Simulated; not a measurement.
**Property card for Li**

Li:
```cif
data_Li2
_chemical_formula_sum 'Li2'
_space_group_name_H-M_alt 'Im-3m'
_space_group_IT_number 229
_space_group_name_Hall '-I 4 2 3'
_cell_length_a 3.47721
_cell_length_b 3.47721
_cell_length_c 3.47721
_cell_angle_alpha 90.000
_cell_angle_beta 90.000
_cell_angle_gamma 90.000
loop_
_atom_site_label
_atom_site_type_symbol
_atom_site_symmetry_multiplicity
_atom_site_Wyckoff_symbol
_atom_site_fract_x
_atom_site_fract_y
_atom_site_fract_z
_atom_site_occupancy
Li1 Li 2 a 0.00000 0.00000 0.00000 1
```
(The calculation used a cell of 1 atom; values per cell refer to that cell.)

Space group Im-3m (No. 229), bcc (W type); conventional cell a = b = c = 3.477 Å, α = β = γ = 90.00°.

Method: DFT-r²SCAN with PAW potentials. Structure relaxed to zero pressure with the same functional. Other levels are named where they apply.

**Cell and energy**

| Item | Result |
|---|---|
| Volume per atom | 21.02 Å³ |
| Density | 0.55 g/cm³ |

**Electronic structure**

| Property | Result |
|---|---|
| Electronic character | metallic (no gap) |
| Density of states at the Fermi level | 0.43 states/eV per atom (mean over ±0.08 eV) |

Measured values beside these (the calculation is for a static lattice, so differences also hold thermal and zero-point effects unless the basis says static lattice):

| quantity | measured | r²SCAN | basis and source |
|---|---|---|---|
| a (Å) | 3.449 | 3.477 | static lattice; 0 K; as given in Gábor I. Csonka, John P. Perdew, Adrienn Ruzsinszky et al., Physical Review B (2009), arXiv:0903.4037 |

The r²SCAN relaxation kept the symmetry of its start.

Potentials: the later of the program's two PAW sets.
